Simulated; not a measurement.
**AlH− (doublet): correlated methods under varied settings at distance Al1–H2 = 2.339 Å**

Aim: run AlH− (doublet) at one geometry under a spread of methods and options, and see what each costs and gives.

Computed with an electronic-structure code, Gaussian basis. Level: the settings change from run to run.

19 further runs of the same task are left out: 11 that didn't finish, 8 set aside as unsound or not needed.

## Step 1: The system

The geometry derives from a PBE0/def2-TZVPD stationary point (not a proven minimum). One bond is set to the value named and the two fragments are kept rigid.

2 atoms, charge -1, spin multiplicity 2.

Atoms are counted from 1 here; the program's logs count them from 0.

No contacts short enough for the rule that draws bonds.

## Step 2: CASCI(3,8)/6-31G*

in.yaml reads:

```yaml
crystal:
  periodic: [false, false, false]
  atoms:
    - {symbol: Al, position_ang: [0.000000, 0.000000, 0.000000]}
    - {symbol: H, position_ang: [0.000000, 0.000000, 2.339000]}
basis:
  gaussian: {orbitals: "6-31G*"}
total_charge: -1
magnetization: {spin_polarized: false, initial_magnetization: 1}
correlation: {active_space: {window: {electrons: 3, orbitals: 8}, fixed_orbitals: true}}
```

Launch:

```
$ dft run in.yaml --threads 1 --pin off --events-out ev --progress --plain --max-ram 2393MiB
```

What it wrote:

```text
Functional definition: HF
  name "HF"
  cite "Fock, Z. Phys. 61, 126 (1930) doi:10.1007/BF01340294"
  parent pbe
  exchange = exact_x
  correlation = 0
198 factors; integrals over basis functions are off by at most 3.9e-4 eV
mean field evaluation 1: about -6595.1982 eV, gradient 6.5e0 eV
mean field evaluation 2: about -6595.1992 eV, gradient 6.5e0 eV
mean field evaluation 4: about -6595.7167 eV, gradient 6.1e-1 eV
mean field evaluation 8: about -6595.7218 eV, gradient 3.9e-4 eV
mean field evaluation 16: about -6595.7218 eV, gradient 3.5e-7 eV
mean field -6595.72180368 eV, -242.3883055443 hartree, gradient 2.3e-6 eV, S^2 0.750000; 2 other end points of the search recorded, 0 dependent functions left out
reference -6595.72180368 eV, -242.3883055443 hartree; 8, 7 occupied and 13, 14 virtual orbitals, 198 factors
state -6596.13604620 eV, -242.4035286761 hartree
Total energy: -6596.13604620 eV, -242.4035286761 hartree
```

It took 0.09 s on 1 thread of Arm Neoverse V2, shared host.

From the report: 56 determinants; active occupations 1.94, 1.00, 0.05, 0.00, 0.00, 0.00, 0.00, 0.00.

## Step 3: CASCI(3,3)/cc-pVDZ

in.yaml reads:

```yaml
crystal:
  periodic: [false, false, false]
  atoms:
    - {symbol: Al, position_ang: [0.000000, 0.000000, 0.000000]}
    - {symbol: H, position_ang: [0.000000, 0.000000, 2.339000]}
basis:
  gaussian: {orbitals: cc-pVDZ, point_charges: [{charge: 0.50, position_ang: [3.638, -0.985, -0.466]}]}
total_charge: -1
magnetization: {spin_polarized: false, initial_magnetization: 1}
correlation: {active_space: {window: {electrons: 3, orbitals: 3}, fixed_orbitals: true, states: [{multiplicity: 2, weights: [0.5, 1, 1]}], root: 2}}
```

The command is unchanged.

What it wrote:

```text
Functional definition: HF
  name "HF"
  cite "Fock, Z. Phys. 61, 126 (1930) doi:10.1007/BF01340294"
  parent pbe
  exchange = exact_x
  correlation = 0
396 factors; integrals over basis functions are off by at most 1.4e-7 eV
mean field evaluation 1: about -6597.6825 eV, gradient 6.6e0 eV
mean field evaluation 2: about -6597.6841 eV, gradient 6.6e0 eV
mean field evaluation 4: about -6598.1863 eV, gradient 6.2e-1 eV
mean field evaluation 8: about -6598.1934 eV, gradient 3.2e-3 eV
mean field evaluation 16: about -6598.0231 eV, gradient 6.4e-1 eV
mean field evaluation 32: about -6597.8510 eV, gradient 5.9e-1 eV
mean field -6598.19336683 eV, -242.4791338148 hartree, gradient 1.8e-6 eV, S^2 0.750000; 5 other end points of the search recorded, 0 dependent functions left out
reference -6598.19336683 eV, -242.4791338148 hartree; 8, 7 occupied and 15, 16 virtual orbitals, 396 factors
state -6598.21206077 eV, -242.4798208046 hartree
state -6597.71931846 eV, -242.4617128586 hartree
state -6595.21570390 eV, -242.3697067207 hartree
Total energy: -6595.21570390 eV, -242.3697067207 hartree
```

Run time: 0.18 s. Hardware: 1 thread of Arm Neoverse V2, shared host.

From the report: 9 determinants; active occupations (of the averaged states) 1.60, 0.90, 0.51.

## Step 4: CCSD(T) on ROHF/def2-TZVP

in.yaml reads:

```yaml
crystal:
  periodic: [false, false, false]
  atoms:
    - {symbol: Al, position_ang: [0.000000, 0.000000, 0.000000]}
    - {symbol: H, position_ang: [0.000000, 0.000000, 2.339000]}
basis:
  gaussian: {orbitals: def2-TZVP}
total_charge: -1
magnetization: {spin_polarized: false, initial_magnetization: 1}
hamiltonian: {pseudopotentials: {relativity: none}}
correlation: {method: ccsd_t, electrons: valence}
accuracy: high
scf: {omitted_lower_state_checks: [cluster_reference]}
```

Launched as before.

What it wrote:

```text
Functional definition: HF
  name "HF"
  cite "Fock, Z. Phys. 61, 126 (1930) doi:10.1007/BF01340294"
  parent pbe
  exchange = exact_x
  correlation = 0
these checks for a lower state are left out or cut short: cluster_reference
535 factors; integrals over basis functions are off by at most 3.7e-9 eV
mean field evaluation 1: about -6595.8044 eV, gradient 7.2e0 eV
mean field evaluation 2: about -6595.8057 eV, gradient 7.2e0 eV
mean field evaluation 4: about -6596.3477 eV, gradient 8.9e-1 eV
mean field evaluation 8: about -6596.3537 eV, gradient 2.0e-1 eV
mean field evaluation 16: about -6596.3543 eV, gradient 1.8e-7 eV
mean field evaluation 32: about -6594.7539 eV, gradient 5.9e0 eV
mean field -6596.35433517 eV, -242.4115506480 hartree, gradient 1.4e-8 eV, S^2 0.750000; 4 other end points of the search recorded, 0 dependent functions left out
5 core orbitals not correlated: weight in the atoms' cores, before any rotation towards them, 1.000 or more for the frozen orbitals, at most 0.000 for the correlated occupied ones
reference -6596.35433517 eV, -242.4115506480 hartree; 3, 2 occupied and 35, 36 virtual orbitals, 535 factors
second order -1.80282488 eV of doubles, -0.05453173 eV of singles
cycle   1  -2.25326999 eV  change   -3.9e-1 eV  update   7.4e-2
cycle   2  -2.46193742 eV  change   -2.1e-1 eV  update   3.4e-2
cycle   3  -2.48227186 eV  change   -2.0e-2 eV  update   1.1e-2
cycle   4  -2.48602419 eV  change   -3.8e-3 eV  update   4.2e-3
cycle   5  -2.48622244 eV  change   -2.0e-4 eV  update   1.5e-3
cycle   6  -2.48567344 eV  change    5.5e-4 eV  update   4.8e-4
cycle   7  -2.48588006 eV  change   -2.1e-4 eV  update   2.2e-4
cycle   8  -2.48592871 eV  change   -4.9e-5 eV  update   9.3e-5
cycle   9  -2.48586956 eV  change    5.9e-5 eV  update   3.2e-5
cycle  10  -2.48588869 eV  change   -1.9e-5 eV  update   1.2e-5
cycle  11  -2.48589024 eV  change   -1.6e-6 eV  update   4.7e-6
cycle  12  -2.48589003 eV  change    2.1e-7 eV  update   1.9e-6
cycle  13  -2.48588883 eV  change    1.2e-6 eV  update   7.5e-7
cycle  14  -2.48588897 eV  change   -1.4e-7 eV  update   4.1e-7
cycle  15  -2.48588903 eV  change   -5.9e-8 eV  update   1.8e-7
cycle  16  -2.48588909 eV  change   -5.8e-8 eV  update   8.8e-8
cycle  17  -2.48588908 eV  change    9.5e-9 eV  update   4.4e-8
cycle  18  -2.48588906 eV  change    1.7e-8 eV  update   2.6e-8
cycle  19  -2.48588908 eV  change   -2.3e-8 eV  update   6.3e-8
cycle  20  -2.48588909 eV  change   -9.2e-9 eV  update   2.8e-8
cycle  21  -2.48588910 eV  change   -5.5e-9 eV  update   1.0e-8
cycle  22  -2.48588910 eV  change   -3.2e-9 eV  update   3.8e-9
cycle  23  -2.48588910 eV  change   -1.1e-9 eV  update   1.2e-9
cycle  24  -2.48588910 eV  change  -3.4e-10 eV  update  4.1e-10
perturbative correction -0.08744419 eV, -0.0032135148 hartree
Total energy: -6598.92766846 eV, -242.5061189022 hartree
Checks for a lower state left out: cluster_reference
```

Run time: 0.81 s. Hardware: 1 thread of Arm Neoverse V2, shared host.

From the report: correlation -2.5733 eV; T1 0.033; largest double amplitude 0.11.

## Step 5: HF/6-31G*

in.yaml reads:

```yaml
crystal:
  periodic: [false, false, false]
  atoms:
    - {symbol: Al, position_ang: [0.000000, 0.000000, 0.000000]}
    - {symbol: H, position_ang: [0.000000, 0.000000, 2.339000]}
basis:
  gaussian: {orbitals: "6-31G*", point_charges: [{charge: -1.00, position_ang: [4.109, 0.262, -0.542]}]}
total_charge: -1
magnetization: {spin_polarized: false, initial_magnetization: 1}
hamiltonian: {xc: hf}
scf: {lower_state_search: off}
output: {forces: true, orbitals: {seedname: orbitals}}
```

Same command.

What it wrote:

```text
Functional definition: HF
  name "HF"
  cite "Fock, Z. Phys. 61, 126 (1930) doi:10.1007/BF01340294"
  parent pbe
  exchange = exact_x
  correlation = 0
these checks for a lower state are left out or cut short: stability, starts, cluster_reference, orbital_swaps, neighbouring_geometries, increment
198 factors; integrals over basis functions are off by at most 3.9e-4 eV
mean field evaluation 1: about -6592.3767 eV, gradient 6.6e0 eV
mean field evaluation 2: about -6592.3779 eV, gradient 6.6e0 eV
mean field evaluation 4: about -6592.9111 eV, gradient 6.3e-1 eV
mean field evaluation 8: about -6592.9167 eV, gradient 4.7e-4 eV
mean field -6592.91667732 eV, -242.2852190520 hartree, gradient 3.0e-6 eV, S^2 0.750000; 0 other end points of the search recorded, 0 dependent functions left out
the calculation of the forces begins
reference -6592.91667732 eV, -242.2852190520 hartree; 8, 7 occupied and 13, 14 virtual orbitals, 198 factors
Total energy: -6592.91667732 eV, -242.2852190520 hartree
Atom 0 at     0.000000     0.000000     0.000000 Å, force    -0.282341    -0.018003     1.470384 eV/Å
Atom 1 at     0.000000     0.000000     2.339000 Å, force    -0.068430    -0.004363    -1.385161 eV/Å
Dipole moment:     0.336675     0.021467    -0.593416 e Å
Checks for a lower state left out: stability, starts, cluster_reference, orbital_swaps, neighbouring_geometries, increment
```

It took 0.09 s on 1 thread of Arm Neoverse V2, shared host.

## Step 6: CISD/def2-SVPD

in.yaml reads:

```yaml
crystal:
  periodic: [false, false, false]
  atoms:
    - {symbol: Al, position_ang: [0.000000, 0.000000, 0.000000]}
    - {symbol: H, position_ang: [0.000000, 0.000000, 2.339000]}
basis:
  gaussian: {orbitals: def2-SVPD}
total_charge: -1
magnetization: {spin_polarized: false, initial_magnetization: 1}
correlation: {active_space: {ras: {orbitals: [2, 1, 24], electrons: 5, max_holes: 2, max_particles: 2}, fixed_orbitals: true}}
```

The command is unchanged.

What it wrote:

```text
Functional definition: HF
  name "HF"
  cite "Fock, Z. Phys. 61, 126 (1930) doi:10.1007/BF01340294"
  parent pbe
  exchange = exact_x
  correlation = 0
291 factors; integrals over basis functions are off by at most 7.9e-4 eV
mean field evaluation 1: about -6591.7718 eV, gradient 9.0e0 eV
mean field evaluation 2: about -6591.7719 eV, gradient 9.0e0 eV
mean field evaluation 4: about -6592.5973 eV, gradient 4.1e-1 eV
mean field evaluation 8: about -6592.6029 eV, gradient 1.0e-2 eV
mean field evaluation 16: about -6592.6029 eV, gradient 1.9e-3 eV
mean field evaluation 32: about -6593.9834 eV, gradient 7.7e-5 eV
mean field evaluation 64: about -6593.9833 eV, gradient 8.0e-2 eV
mean field -6593.98337855 eV, -242.3244195991 hartree, gradient 2.3e-6 eV, S^2 0.750000; 8 other end points of the search recorded, 0 dependent functions left out
reference -6593.98337855 eV, -242.3244195991 hartree; 8, 7 occupied and 24, 25 virtual orbitals, 291 factors
state -6596.28607742 eV, -242.4090422218 hartree
Total energy: -6596.28607742 eV, -242.4090422218 hartree
```

Wall time 0.63 s (1 thread of Arm Neoverse V2, shared host).

From the report: 1,915 determinants.

(Continued in part 2 of 2.)
